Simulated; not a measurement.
# SiNH₃ (singlet): correlated methods under varied settings at distance Si1–H3 = 4.188 Å, part 2 of 2

Gaussian basis; the settings change from run to run. Earlier steps stand in the parts before.

## (6) CCSD(T)/cc-pVDZ

Contents of in.yaml:

```yaml
crystal:
  periodic: [false, false, false]
  atoms:
    - {symbol: Si, position_ang: [0.000000, -0.139808, 0.615821]}
    - {symbol: N, position_ang: [0.000000, -0.009278, -1.086209]}
    - {symbol: H, position_ang: [0.000000, 4.002393, 1.233496]}
    - {symbol: H, position_ang: [0.000000, 0.846514, -1.618840]}
    - {symbol: H, position_ang: [0.000000, -0.824349, -1.679701]}
basis:
  gaussian: {orbitals: cc-pVDZ, point_charges: [{charge: 0.50, position_ang: [4.197, -0.193, -0.479]}]}
magnetization: {spin_polarized: false}
hamiltonian: {xc: {name: PBE}}
correlation: {method: ccsd_t, electrons: all}
```

On the command line:

```console
$ dft run in.yaml --threads 1 --pin off --events-out ev --progress --plain --max-ram 2393MiB
```

Output:

```text
Functional definition: PBE
  name "PBE"
  cite "Perdew, Burke & Ernzerhof, Phys. Rev. Lett. 77, 3865 (1996) doi:10.1103/PhysRevLett.77.3865"
  parent pbe
  parameter kappa = 0.804
  parameter beta = 0.06672455060314922
  exchange = pbe_x(kappa = kappa, mu = beta*pi^2/3)
  correlation = pbe_c(beta = beta)
450 factors; integrals over basis functions are off by at most 1.4e-3 eV
mean field evaluation 1: about -9393.3338 eV, gradient 6.3e1 eV
mean field evaluation 2: about -9393.3325 eV, gradient 6.3e1 eV
mean field evaluation 4: about -9395.0072 eV, gradient 1.8e1 eV
mean field evaluation 8: about -9397.8804 eV, gradient 2.1e1 eV
mean field evaluation 16: about -9405.8446 eV, gradient 1.7e-1 eV
mean field evaluation 32: about -9371.7723 eV, gradient 2.6e1 eV
mean field -9405.84574747 eV, -345.6584557083 hartree, gradient 1.4e-6 eV, S^2 0.000000; 0 other end points of the search recorded, 0 dependent functions left out; unrestricted orbitals would lower it
unrestricted determinant -9388.43154808 eV, -345.0184956844 hartree, S^2 1.0161
reference -9384.42915873 eV, -344.8714105887 hartree; 12, 12 occupied and 35, 35 virtual orbitals, 450 factors
second order -9.64037168 eV of doubles, -0.73415497 eV of singles
cycle   1  -9.09131063 eV  change    -1.5e0 eV  update   1.3e-1
cycle   2  -9.68894958 eV  change   -6.0e-1 eV  update   1.0e-1
cycle   3  -10.01926979 eV  change   -3.3e-1 eV  update   8.4e-2
cycle   4  -10.24016665 eV  change   -2.2e-1 eV  update   7.3e-2
cycle   5  -10.40266251 eV  change   -1.6e-1 eV  update   6.2e-2
cycle   6  -10.52826800 eV  change   -1.3e-1 eV  update   5.3e-2
cycle   7  -11.10985541 eV  change   -5.8e-1 eV  update   4.5e-2
cycle   8  -11.04683332 eV  change    6.3e-2 eV  update   1.3e-2
cycle   9  -11.00719852 eV  change    4.0e-2 eV  update   4.6e-3
cycle  10  -11.03454621 eV  change   -2.7e-2 eV  update   7.4e-3
cycle  11  -11.05059185 eV  change   -1.6e-2 eV  update   2.6e-3
cycle  12  -11.04782313 eV  change    2.8e-3 eV  update   9.1e-4
cycle  13  -11.04647358 eV  change    1.3e-3 eV  update   4.0e-4
cycle  14  -11.04619892 eV  change    2.7e-4 eV  update   1.1e-4
cycle  15  -11.04654199 eV  change   -3.4e-4 eV  update   1.2e-4
cycle  16  -11.04663818 eV  change   -9.6e-5 eV  update   5.0e-5
cycle  17  -11.04662372 eV  change    1.4e-5 eV  update   3.7e-5
cycle  18  -11.04662253 eV  change    1.2e-6 eV  update   2.3e-5
cycle  19  -11.04663496 eV  change   -1.2e-5 eV  update   1.0e-5
cycle  20  -11.04663031 eV  change    4.7e-6 eV  update   4.1e-6
perturbative correction -0.83882012 eV, -0.0308260710 hartree
WARN: these amplitudes may be one of several solutions (largest doubles amplitude 0.78, level shift 7.55 eV)
Total energy: -9396.31460916 eV, -345.3081928359 hartree
```

Wall time 3.2 s (1 thread of Arm Neoverse V1, shared host).

From the report: correlation -11.8855 eV; T1 0.037; largest double amplitude 0.78. The orbitals are Kohn-Sham ones, so correlation energy and T1 don't compare with those on Hartree-Fock orbitals. The report flags that the cluster equations may have other roots.

## (7) CISD/6-31G*

in.yaml, as its differences from that of step 6:

```diff
@@ -9,5 +9,3 @@
 basis:
-  gaussian: {orbitals: cc-pVDZ, point_charges: [{charge: 0.50, position_ang: [4.197, -0.193, -0.479]}]}
-magnetization: {spin_polarized: false}
-hamiltonian: {xc: {name: PBE}}
-correlation: {method: ccsd_t, electrons: all}
+  gaussian: {orbitals: "6-31G*"}
+correlation: {active_space: {ras: {orbitals: [6, 0, 28], electrons: 12, max_holes: 2, max_particles: 2}, fixed_orbitals: true}}
```

Launched as before.

Output:

```text
Functional definition: HF
  name "HF"
  cite "Fock, Z. Phys. 61, 126 (1930) doi:10.1007/BF01340294"
  parent pbe
  exchange = exact_x
  correlation = 0
399 factors; integrals over basis functions are off by at most 1.4e-3 eV
mean field evaluation 1: about -9380.9330 eV, gradient 2.9e1 eV
mean field evaluation 2: about -9380.9376 eV, gradient 2.9e1 eV
mean field evaluation 4: about -9383.5711 eV, gradient 1.1e1 eV
mean field evaluation 8: about -9384.5508 eV, gradient 1.3e-1 eV
mean field evaluation 16: about -9375.7711 eV, gradient 5.3e0 eV
mean field evaluation 32: about -9370.8330 eV, gradient 5.2e0 eV
mean field -9384.55099465 eV, -344.8758879762 hartree, gradient 1.7e-6 eV, S^2 0.000000; 3 other end points of the search recorded, 0 dependent functions left out
reference -9384.55099465 eV, -344.8758879762 hartree; 12, 12 occupied and 28, 28 virtual orbitals, 399 factors
state -9392.22994206 eV, -345.1580840885 hartree
Total energy: -9392.22994206 eV, -345.1580840885 hartree
```

Wall time 0.9 s (1 thread of Arm Neoverse V1, shared host).

From the report: 21,995 determinants.

## (8) BCCD(T) on RHF/cc-pVDZ

in.yaml, as its differences from that of step 7:

```diff
@@ -9,3 +9,6 @@
 basis:
-  gaussian: {orbitals: "6-31G*"}
-correlation: {active_space: {ras: {orbitals: [6, 0, 28], electrons: 12, max_holes: 2, max_particles: 2}, fixed_orbitals: true}}
+  gaussian: {orbitals: cc-pVDZ}
+magnetization: {spin_polarized: false}
+correlation: {method: bccd_t, electrons: valence}
+scf: {omitted_lower_state_checks: [cluster_reference]}
+output: {forces: true}
```

Launched as before.

Output:

```text
Functional definition: HF
  name "HF"
  cite "Fock, Z. Phys. 61, 126 (1930) doi:10.1007/BF01340294"
  parent pbe
  exchange = exact_x
  correlation = 0
these checks for a lower state are left out or cut short: cluster_reference
450 factors; integrals over basis functions are off by at most 1.4e-3 eV
mean field evaluation 1: about -9381.9086 eV, gradient 2.9e1 eV
mean field evaluation 2: about -9381.9101 eV, gradient 2.9e1 eV
mean field evaluation 4: about -9384.7413 eV, gradient 9.1e0 eV
mean field evaluation 8: about -9385.3910 eV, gradient 1.1e-1 eV
mean field -9385.39112036 eV, -344.9067620265 hartree, gradient 2.8e-6 eV, S^2 0.000000; 0 other end points of the search recorded, 0 dependent functions left out; unrestricted orbitals would lower it
6 core orbitals not correlated: weight in the atoms' cores, before any rotation towards them, 1.000 or more for the frozen orbitals, at most 0.000 for the correlated occupied ones
reference -9385.39112036 eV, -344.9067620265 hartree; 6, 6 occupied and 35, 35 virtual orbitals, 450 factors
second order -8.00909921 eV of doubles, -0.00000000 eV of singles
cycle   1  -8.08310156 eV  change    -1.4e0 eV  update   1.7e-1
cycle   2  -8.71027501 eV  change   -6.3e-1 eV  update   1.2e-1
cycle   3  -9.06272699 eV  change   -3.5e-1 eV  update   9.7e-2
cycle   4  -9.30915111 eV  change   -2.5e-1 eV  update   7.4e-2
cycle   5  -9.47384635 eV  change   -1.6e-1 eV  update   5.8e-2
cycle   6  -9.90573569 eV  change   -4.3e-1 eV  update   4.3e-2
cycle   7  -9.89623632 eV  change    9.5e-3 eV  update   8.1e-3
cycle   8  -9.85442019 eV  change    4.2e-2 eV  update   4.9e-3
cycle   9  -9.87888761 eV  change   -2.4e-2 eV  update   5.8e-3
cycle  10  -9.89370770 eV  change   -1.5e-2 eV  update   2.2e-3
cycle  11  -9.88752444 eV  change    6.2e-3 eV  update   1.5e-3
cycle  12  -9.88557903 eV  change    1.9e-3 eV  update   3.8e-4
cycle  13  -9.88627935 eV  change   -7.0e-4 eV  update   1.6e-4
cycle  14  -9.88628561 eV  change   -6.3e-6 eV  update   4.7e-5
cycle  15  -9.88623918 eV  change    4.6e-5 eV  update   2.0e-5
cycle  16  -9.88624603 eV  change   -6.9e-6 eV  update   8.6e-6
cycle  17  -9.88623680 eV  change    9.2e-6 eV  update   4.2e-6
cycle  18  -9.88623406 eV  change    2.7e-6 eV  update   1.8e-6
cycle  19  -9.88623591 eV  change   -1.9e-6 eV  update   7.3e-7
cycle  20  -9.88623403 eV  change    1.9e-6 eV  update   4.7e-7
perturbative correction -0.68244496 eV, -0.0250793896 hartree
WARN: these amplitudes may be one of several solutions (largest doubles amplitude 0.75, level shift 4.42 eV)
the calculation of the forces begins
Total energy: -9395.95979935 eV, -345.2951538157 hartree
Atom 0 at     0.000000    -0.139808     0.615821 Å, force     0.000000    -0.057915     1.035486 eV/Å
Atom 1 at     0.000000    -0.009278    -1.086209 Å, force     0.000000    -0.082113    -0.179767 eV/Å
Atom 2 at     0.000000     4.002393     1.233496 Å, force    -0.000000     0.057130     0.007752 eV/Å
Atom 3 at     0.000000     0.846514    -1.618840 Å, force     0.000000     0.525309    -0.348923 eV/Å
Atom 4 at     0.000000    -0.824349    -1.679701 Å, force    -0.000000    -0.442411    -0.514548 eV/Å
Dipole moment:    -0.000000     0.064562    -0.485344 e Å
Checks for a lower state left out: cluster_reference
```

Run time: 2.6 s. Hardware: 1 thread of Arm Neoverse V1, shared host.

From the report: correlation -10.5687 eV; largest double amplitude 0.75. The report flags that the cluster equations may have other roots.

## (9) BCCD on RHF/cc-pVDZ

in.yaml, as its differences from that of step 8:

```diff
@@ -9,6 +9,7 @@
 basis:
-  gaussian: {orbitals: cc-pVDZ}
+  gaussian: {orbitals: cc-pVDZ, point_charges: [{charge: 0.50, position_ang: [2.671, 0.994, -0.430]}]}
 magnetization: {spin_polarized: false}
-correlation: {method: bccd_t, electrons: valence}
-scf: {omitted_lower_state_checks: [cluster_reference]}
+hamiltonian: {pseudopotentials: {relativity: scalar}}
+correlation: {method: bccd, electrons: valence}
+accuracy: high
 output: {forces: true}
```

The command is unchanged.

Output:

```text
Functional definition: HF
  name "HF"
  cite "Fock, Z. Phys. 61, 126 (1930) doi:10.1007/BF01340294"
  parent pbe
  exchange = exact_x
  correlation = 0
986 factors; integrals over basis functions are off by at most 8.4e-9 eV
mean field evaluation 1: about -9396.9415 eV, gradient 2.9e1 eV
mean field evaluation 2: about -9396.9460 eV, gradient 2.9e1 eV
mean field evaluation 4: about -9399.8528 eV, gradient 1.0e1 eV
mean field evaluation 8: about -9400.7350 eV, gradient 4.4e-1 eV
mean field evaluation 16: about -9400.7381 eV, gradient 1.9e-8 eV
mean field evaluation 32: about -9400.7359 eV, gradient 4.1e-1 eV
mean field evaluation 64: about -9399.3945 eV, gradient 8.0e-1 eV
mean field evaluation 96: about -9399.3967 eV, gradient 1.1e0 eV
mean field -9400.73807761 eV, -345.4707523030 hartree, gradient 4.9e-8 eV, S^2 0.000000; 1 other end points of the search recorded, 0 dependent functions left out; unrestricted orbitals would lower it
unrestricted determinant -9404.01264370 eV, -345.5910903872 hartree, S^2 1.0156
6 core orbitals not correlated: weight in the atoms' cores, before any rotation towards them, 1.000 or more for the frozen orbitals, at most 0.000 for the correlated occupied ones
reference -9400.73807761 eV, -345.4707523030 hartree; 6, 6 occupied and 35, 35 virtual orbitals, 986 factors
second order -8.23868224 eV of doubles, -0.00000000 eV of singles
cycle   1  -8.15915012 eV  change    -1.5e0 eV  update   1.6e-1
cycle   2  -8.83168343 eV  change   -6.7e-1 eV  update   1.2e-1
cycle   3  -9.22706377 eV  change   -4.0e-1 eV  update   9.7e-2
cycle   4  -9.49462723 eV  change   -2.7e-1 eV  update   7.5e-2
cycle   5  -9.67938321 eV  change   -1.8e-1 eV  update   5.7e-2
cycle   6  -10.18532413 eV  change   -5.1e-1 eV  update   4.3e-2
cycle   7  -10.04477954 eV  change    1.4e-1 eV  update   8.3e-3
cycle   8  -10.10065020 eV  change   -5.6e-2 eV  update   1.2e-2
cycle   9  -10.10671900 eV  change   -6.1e-3 eV  update   4.6e-3
cycle  10  -10.14620715 eV  change   -3.9e-2 eV  update   3.8e-3
cycle  11  -10.12762383 eV  change    1.9e-2 eV  update   2.7e-3
cycle  12  -10.12812811 eV  change   -5.0e-4 eV  update   4.5e-4
cycle  13  -10.12993341 eV  change   -1.8e-3 eV  update   3.4e-4
cycle  14  -10.12936002 eV  change    5.7e-4 eV  update   2.0e-4
cycle  15  -10.12973601 eV  change   -3.8e-4 eV  update   1.6e-4
cycle  16  -10.12942771 eV  change    3.1e-4 eV  update   1.1e-4
cycle  17  -10.12960978 eV  change   -1.8e-4 eV  update   4.7e-5
cycle  18  -10.12960518 eV  change    4.6e-6 eV  update   2.1e-5
cycle  19  -10.12960705 eV  change   -1.9e-6 eV  update   9.1e-6
cycle  20  -10.12961333 eV  change   -6.3e-6 eV  update   4.4e-6
cycle  21  -10.12962116 eV  change   -7.8e-6 eV  update   2.1e-6
cycle  22  -10.12961967 eV  change    1.5e-6 eV  update   1.0e-6
cycle  23  -10.12961684 eV  change    2.8e-6 eV  update   5.5e-7
cycle  24  -10.12961462 eV  change    2.2e-6 eV  update   2.5e-7
cycle  25  -10.12961573 eV  change   -1.1e-6 eV  update   2.6e-7
cycle  26  -10.12961549 eV  change    2.4e-7 eV  update   1.7e-7
cycle  27  -10.12961493 eV  change    5.5e-7 eV  update   9.9e-8
cycle  28  -10.12961500 eV  change   -6.7e-8 eV  update   5.2e-8
cycle  29  -10.12961513 eV  change   -1.3e-7 eV  update   2.8e-8
cycle  30  -10.12961515 eV  change   -2.2e-8 eV  update   1.7e-8
cycle  31  -10.12961513 eV  change    2.6e-8 eV  update   1.3e-8
cycle  32  -10.12961509 eV  change    4.1e-8 eV  update   9.6e-9
cycle  33  -10.12961509 eV  change   -4.9e-9 eV  update   6.0e-9
cycle  34  -10.12961508 eV  change    9.4e-9 eV  update   3.5e-9
cycle  35  -10.12961508 eV  change   -1.2e-9 eV  update   1.6e-9
cycle  36  -10.12961508 eV  change  -4.4e-10 eV  update  6.8e-10
WARN: these amplitudes may be one of several solutions (largest doubles amplitude 0.76, level shift 5.25 eV)
the calculation of the forces begins
Total energy: -9410.86769269 eV, -345.8430087912 hartree
Relativity: scalar
Atom 0 at     0.000000    -0.139808     0.615821 Å, force    -0.023378     0.140517     1.041722 eV/Å
Atom 1 at     0.000000    -0.009278    -1.086209 Å, force     0.483606    -0.004349    -0.228466 eV/Å
Atom 2 at     0.000000     4.002393     1.233496 Å, force     0.007402    -0.137694    -0.021893 eV/Å
Atom 3 at     0.000000     0.846514    -1.618840 Å, force    -0.162743     0.430757    -0.345040 eV/Å
Atom 4 at     0.000000    -0.824349    -1.679701 Å, force    -0.199236    -0.410460    -0.488619 eV/Å
Dipole moment:    -0.161367    -0.090200    -0.453949 e Å
```

Wall time 7 s (1 thread of Arm Neoverse V1, shared host).

From the report: correlation -10.1296 eV; largest double amplitude 0.76. The report flags that the cluster equations may have other roots.

## (10) MP2 on UHF/def2-mTZVP

Contents of in.yaml:

```yaml
crystal:
  periodic: [false, false, false]
  atoms:
    - {symbol: Si, position_ang: [0.000000, -0.139808, 0.615821]}
    - {symbol: N, position_ang: [0.000000, -0.009278, -1.086209]}
    - {symbol: H, position_ang: [0.000000, 4.002393, 1.233496]}
    - {symbol: H, position_ang: [0.000000, 0.846514, -1.618840]}
    - {symbol: H, position_ang: [0.000000, -0.824349, -1.679701]}
basis:
  gaussian: {orbitals: def2-mTZVP}
magnetization: {spin_polarized: true, initial_magnetization: 0}
correlation: {method: mp2, electrons: all}
```

The command is unchanged.

Output:

```text
Functional definition: HF
  name "HF"
  cite "Fock, Z. Phys. 61, 126 (1930) doi:10.1007/BF01340294"
  parent pbe
  exchange = exact_x
  correlation = 0
445 factors; integrals over basis functions are off by at most 1.3e-3 eV
mean field evaluation 1: about -9382.2888 eV, gradient 2.4e1 eV
mean field evaluation 2: about -9382.2887 eV, gradient 2.4e1 eV
mean field evaluation 4: about -9385.7709 eV, gradient 4.9e0 eV
mean field evaluation 8: about -9386.1075 eV, gradient 2.5e-3 eV
mean field evaluation 16: about -9388.9271 eV, gradient 1.5e-1 eV
mean field evaluation 32: about -9388.9269 eV, gradient 3.6e-6 eV
mean field evaluation 64: about -9388.8371 eV, gradient 1.3e0 eV
mean field evaluation 96: about -9385.2931 eV, gradient 7.1e0 eV
mean field -9388.92694966 eV, -345.0367013568 hartree, gradient 2.6e-6 eV, S^2 1.009935; 14 other end points of the search recorded, 0 dependent functions left out
reference -9388.92694966 eV, -345.0367013568 hartree; 12, 12 occupied and 38, 38 virtual orbitals, 445 factors
second order -7.82494130 eV of doubles, -0.00000000 eV of singles
Total energy: -9396.75189096 eV, -345.3242626455 hartree
```

Wall time 1.4 s (1 thread of Arm Neoverse V1, shared host).

From the report: ⟨S²⟩ of the determinant 1.010 (pure singlet: 0.00). The determinant is far from a pure spin state, so its energy mixes those of several spin states (harmless only where they are near-degenerate, as at dissociation).

## (11) All runs side by side

 † marks a result that the program doubts.

| level | correlated | functions | energy (eV) | time |
| --- | --- | --- | --- | --- |
| BCCD on RHF/def2-SVP † | outside noble gas | 47 | -9391.4773 | 2.4 s |
| HF/6-31G* |  | 40 | -9387.7848 | 0.63 s |
| CCSD on UHF/6-31G | outside noble gas | 28 | -9391.2407 | 1.1 s |
| CCSD on RHF/cc-pVDZ (beside a point charge) † | outside noble gas | 47 | -9395.4052 | 1.1 s |
| CCSD(T)/cc-pVDZ (beside a point charge, on PBE orbitals) † | all | 47 | -9396.3146 | 3.2 s |
| CISD/6-31G* | outside noble gas | 40 | -9392.2299 | 0.9 s |
| BCCD(T) on RHF/cc-pVDZ † | valence | 47 | -9395.9598 | 2.6 s |
| BCCD on RHF/cc-pVDZ (beside a point charge, relativity set) † | valence | 47 | -9410.8677 | 7 s |
| MP2 on UHF/def2-mTZVP | all | 50 | -9396.7519 | 1.4 s |

## (12) Results

What follows sums up all 2 parts.

```
quantity                                                               value
    runs                                                                   9
quickest                                                   HF/6-31G*, 0.63 s
 slowest  BCCD on RHF/cc-pVDZ (beside a point charge, relativity set) †, 7 s
```

What this shows: Total energies in different bases, with other cores or another treatment of relativity can't be set against each other. BCCD on RHF/cc-pVDZ (beside a point charge, relativity set) † took 11 times as long as HF/6-31G*; the jobs differ in more than the method.
